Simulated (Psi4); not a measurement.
# C2H3F (SMILES C=CF): SVWN5/def2-TZVP

Aim: the vertical singlet–triplet gap of C2H3F at SVWN5/def2-TZVP, from 2 runs. 

The results are computed with Psi4 1.11.

1 further run of the same task is left out (set aside as unsound or not needed).

**What was measured.**

NIST CCCBDB quotes, for the gas: dipole moment 1.43 D.

The results are compared with them further down.

## Step 1: Starting point

The species is C2H3F (6 atoms), meant as a singlet with charge 0. SMILES: `C=CF`. The shape is that of a PBE0-D4/def2-TZVP optimisation.

Bond lengths: C1–C2 1.316 Å, C2–F3 1.336 Å, C1–H4 1.082 Å, C1–H5 1.081 Å, C2–H6 1.084 Å. Angles: C1–C2–F3 122.3°, C1–C2–H6 125.7°, F3–C2–H6 112.0°, C2–C1–H4 121.6°, C2–C1–H5 119.2°, H4–C1–H5 119.2°.

## Step 2: The energy at SVWN5/def2-TZVP

The input, calc.py:

```python
import psi4

psi4.set_memory(1600000000)
psi4.set_num_threads(1)
psi4.core.set_output_file('c2h3f.out', False)

m = psi4.geometry("""
C     -0.536200     0.076400    -0.442800
C      0.490000    -0.016300     0.376600
F      0.966200    -1.192400     0.795500
H     -1.043900    -0.803300    -0.816600
H     -0.880200     1.054100    -0.749700
H      1.046100     0.817400     0.790700
symmetry c1
no_reorient
no_com
""")

options = {'basis': 'def2-TZVP', 'puream': True, 'e_convergence': 1e-09, 'd_convergence': 1e-08, 'scf_type': 'pk', 'dft_radial_points': 99, 'dft_spherical_points': 590}
psi4.set_options(options)

E, wfn = psi4.energy("scf", dft_functional={"name": "SVWN5", "x_functionals": {"LDA_X": {}}, "c_functionals": {"LDA_C_VWN": {}}}, molecule=m, return_wfn=True)
psi4.oeprop(wfn, "WIBERG_LOWDIN_INDICES", "MAYER_INDICES", "MULLIKEN_CHARGES")
print(f'total energy {E:.8f} hartree = {E * 27.211386:.5f} eV')
```

Launch:

```
$ python calc.py
```

c2h3f.out:

```text
[...]
  Running in c1 symmetry.
[...]
  Nuclear repulsion =   67.793297819280994
[...]
  Multiplicity = 1
[...]
  Nalpha       = 12
  Nbeta        = 12
[...]
    Number of basis functions: 111
[...]
   @RKS iter   1:  -176.14478171297463   -4.08896e-02   8.03531e-03 DIIS/ADIIS
[...]
   @RKS iter  11:  -176.53371705564149   -3.18892e-11   8.60259e-09 DIIS
[...]
    Orbital Energies [Eh]
    ---------------------
    Doubly Occupied:
       1A    -24.111787     2A     -9.865439     3A     -9.782919
       4A     -1.126362     5A     -0.700608     6A     -0.554405
       7A     -0.486301     8A     -0.439427     9A     -0.417539
      10A     -0.367860    11A     -0.328424    12A     -0.245652
[...]
  @RKS Final Energy:  -176.53371705564149
   => Energetics <=
    Nuclear Repulsion Energy =             67.7932978192809941
    One-Electron Energy =                -377.4922174033847568
    Two-Electron Energy =                 154.1169651041408599
    DFT Exchange-Correlation Energy =     -20.9517625756785897
    Empirical Dispersion Energy =           0.0000000000000000
    VV10 Nonlocal Energy =                  0.0000000000000000
    Total Energy =                       -176.5337170556414890
[...]
 Multipole Moments:
 ------------------------------------------------------------------------------------
     Multipole            Electronic (a.u.)      Nuclear  (a.u.)        Total (a.u.)
 ------------------------------------------------------------------------------------
 L = 1.  Multiply by 2.5417464519 to convert [e a0] to [Debye]
 Dipole X            :        -14.3972315           14.2496688           -0.1475627
 Dipole Y            :         18.0393085          -17.5797442            0.4595643
 Dipole Z            :        -11.4461742           11.3132234           -0.1329508
 Magnitude           :                                                    0.5006496
[...]
  Mulliken Charges: (a.u.)
   Center  Symbol    Alpha    Beta     Spin     Total
       1     C     3.17684  3.17684  0.00000 -0.35368
       2     C     2.97725  2.97725  0.00000  0.04550
       3     F     4.57174  4.57174  0.00000 -0.14348
       4     H     0.41859  0.41859  0.00000  0.16281
       5     H     0.42160  0.42160  0.00000  0.15681
       6     H     0.43398  0.43398  0.00000  0.13204
   Total alpha = 12.00000, Total beta = 12.00000, Total charge = -0.00000
  Mayer Bond Indices:
[...]
```

The script printed:

```text
total energy -176.53371706 hartree = -4803.72712 eV
```

Run time: 21 s. Hardware: 1 thread of AMD EPYC 7R43 (Zen 3), shared host; peak memory 0.59 GiB.

## Step 3: The triplet: energy and gradient at USVWN5/def2-TZVP

The input, input.dat:

```
memory 1.6 GB

molecule {
  0 3
  C
  C 1 R2
  F 2 R3 1 A3
  H 1 R4 2 A4 3 D4
  H 1 R5 4 A5 2 D5
  H 2 R6 1 A6 5 D6

  R2 = 1.316471
  R3 = 1.336209
  A3 = 122.33772
  R4 = 1.082293
  A4 = 121.56065
  D4 = 0.00027
  R5 = 1.080935
  A5 = 119.1985
  D5 = -179.996
  R6 = 1.084335
  A6 = 125.68503
  D6 = 0.00785
  symmetry c1
  no_reorient
  no_com
}

set basis def2-TZVP
set reference uks
set puream true
set e_convergence 1e-09
set d_convergence 1e-08
set scf_type pk
set dft_radial_points 99
set dft_spherical_points 590
set maxiter 100

energy_value, wavefunction = gradient('scf', dft_functional={"name": "SVWN5", "x_functionals": {"LDA_X": {}}, "c_functionals": {"LDA_C_VWN": {}}}, return_wfn=True)
oeprop(wavefunction, 'QUADRUPOLE', 'MAYER_INDICES', 'WIBERG_LOWDIN_INDICES', title='SCF')
```

Launch:

```
$ psi4 input.dat output.dat -n 1
```

output.dat, cut to the lines that bear on the results:

```text
[...]
  Running in c1 symmetry.
[...]
  Nuclear repulsion =   67.793301165398759
[...]
  Multiplicity = 3
[...]
  Nalpha       = 13
  Nbeta        = 11
[...]
    Number of basis functions: 111
[...]
   @UKS iter   1:  -175.82448476643313    2.79408e-01   9.31100e-03 ADIIS/DIIS
[...]
   @UKS iter  12:  -176.35403103804435   -3.49587e-12   5.87833e-09 DIIS
[...]
   @S^2 Observed:                2.003669497E+00
[...]
  @UKS Final Energy:  -176.35403103804435
   => Energetics <=
    Nuclear Repulsion Energy =             67.7933011653987592
    One-Electron Energy =                -377.1051138754936574
    Two-Electron Energy =                 153.9378913047096660
    DFT Exchange-Correlation Energy =     -20.9801096326591185
    Empirical Dispersion Energy =           0.0000000000000000
    VV10 Nonlocal Energy =                  0.0000000000000000
    Total Energy =                       -176.3540310380443543
[...]
  -Total Gradient:
     Atom            X                  Y                   Z
    ------   -----------------  -----------------  -----------------
       1        0.000000218471     0.013607919510     0.171265431972
       2       -0.000008738520    -0.016720786318    -0.189176279908
       3        0.000001324187     0.005666987894     0.010807709042
       4        0.000002311130     0.003542954979     0.005729207130
       5       -0.000000406362    -0.003416297984     0.005755835148
       6        0.000005300506    -0.002668685646    -0.004389435517
[...]
 Multipole Moments:
 ------------------------------------------------------------------------------------
     Multipole            Electronic (a.u.)      Nuclear  (a.u.)        Total (a.u.)
 ------------------------------------------------------------------------------------
 L = 1.  Multiply by 2.5417464519 to convert [e a0] to [Debye]
 Dipole X            :          0.0001293           -0.0002186           -0.0000893
 Dipole Y            :         -2.3985164            2.7445386            0.3460222
 Dipole Z            :          3.0967749           -3.3588691           -0.2620942
 Magnitude           :                                                    0.4340792
 L = 2.  Multiply by 1.3450342976 to convert [e a0^2] to [Debye ang]
 Quadrupole XX       :        -14.5610406            0.0000001          -14.5610405
 Quadrupole XY       :          0.0008647           -0.0011134           -0.0002487
[...]
```

Run time: 47 s. Hardware: 1 thread of AMD EPYC 7R43 (Zen 3), shared host; peak memory 0.59 GiB.

## Step 4: What came out

Level: SVWN5/def2-TZVP.

| quantity | value |
| --- | --- |
| singlet: total energy | -176.53372 Eh |
| singlet: dipole moment | 1.27 D |
| singlet: HOMO energy | -6.68 eV |
| singlet: LUMO energy | -1.03 eV |
| singlet: HOMO–LUMO gap | 5.66 eV |
| triplet: total energy | -176.35403 Eh |
| triplet: dipole moment | 1.10 D |
| triplet: HOMO energy (highest over α and β) | -1.96 eV |
| triplet: ⟨S²⟩ | 2.004 |
| triplet: largest force on an atom | 9.766 eV/Å |
| vertical energy of the triplet above the singlet | 4.890 eV |

**Reading.** At this shape the triplet lies 4.89 eV (113 kcal/mol) above the singlet. Mulliken charges (singlet) run from -0.35 on C1 to +0.16 on H4; they depend strongly on the basis. At SVWN5/def2-TZVP: The measured dipole moment is 1.43 D (NIST CCCBDB); the computed value is 0.16 D (11 %) too low.
